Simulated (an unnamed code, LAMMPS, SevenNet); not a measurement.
# Zinc-blende GaAs, formation enthalpy

Reference value: -0.37 eV/atom (measured, 298 K, not corrected to a static lattice, sources range from -0.384 to -0.368; as tabulated in Zhang et al. (2018), doi:10.1038/s41524-018-0065-z).

```json
[
 {"level (code)": "BOP GaAs.bop.table (LAMMPS)", "value (eV/atom)": "-0.578", "difference (eV/atom)": "-0.208"},
 {"level (code)": "SevenNet-l3i5 (SevenNet)", "value (eV/atom)": "-0.349", "difference (eV/atom)": "+0.021"},
 {"level (code)": "LDA (unnamed code)", "value (eV/atom)": "-0.322", "difference (eV/atom)": "+0.048"},
 {"level (code)": "PBE (unnamed code)", "value (eV/atom)": "-0.352", "difference (eV/atom)": "+0.018"},
 {"level (code)": "PBEsol (unnamed code)", "value (eV/atom)": "-0.317", "difference (eV/atom)": "+0.053"},
 {"level (code)": "PBE-D3(BJ) (unnamed code)", "value (eV/atom)": "-0.311", "difference (eV/atom)": "+0.059"},
 {"level (code)": "PBE-D4 (unnamed code)", "value (eV/atom)": "-0.303", "difference (eV/atom)": "+0.067"},
 {"level (code)": "r²SCAN (unnamed code)", "value (eV/atom)": "-0.453", "difference (eV/atom)": "-0.083"},
 {"level (code)": "r²SCAN-D4 (unnamed code)", "value (eV/atom)": "-0.449", "difference (eV/atom)": "-0.079"},
 {"level (code)": "r²SCAN+rVV10 (unnamed code)", "value (eV/atom)": "-0.440", "difference (eV/atom)": "-0.070"},
 {"level (code)": "HSE06 (unnamed code)", "value (eV/atom)": "-0.452", "difference (eV/atom)": "-0.082"},
 {"level (code)": "PBE0 (unnamed code)", "value (eV/atom)": "-0.466", "difference (eV/atom)": "-0.096"}
]
```

Leaving aside BOP GaAs.bop.table, which can be fitted to such values or carry a doubt: Nearest, and too close to rank with a margin of 0.030 eV/atom (twice that across the reference) picked here for doubts on the reference and the settings, and for temperature and zero-point motion: PBE (+0.018 eV/atom), SevenNet-l3i5 (+0.021 eV/atom), LDA (+0.048 eV/atom), r²SCAN+rVV10 (-0.070 eV/atom). PBE0 (-0.096 eV/atom) lies farthest from it. Within 0.05 eV/atom: SevenNet-l3i5, LDA, PBE.

The reference has no zero-point or thermal correction, while the calculations are for a static lattice, so the differences are not the levels' errors alone.  HSE06, PBE0: hybrids on metals are sensitive to the k mesh and can open a false gap. Values are at the level's own equilibrium cell; PBE0 at the r²SCAN cell. The unnamed code's density-functional and Hartree–Fock values are scalar-relativistic unless marked +SOC, with PAW data made under PBE.

Empirical potentials (BOP GaAs.bop.table) are fitted to chosen data, which need not cover the solid at hand: agreement can be built in, and what lay outside the fit can be far off. Machine-learned potentials (SevenNet-l3i5) are trained on DFT data, which may include these solids.

Differences are worked out from the printed values.

The unnamed code is an electronic-structure program.
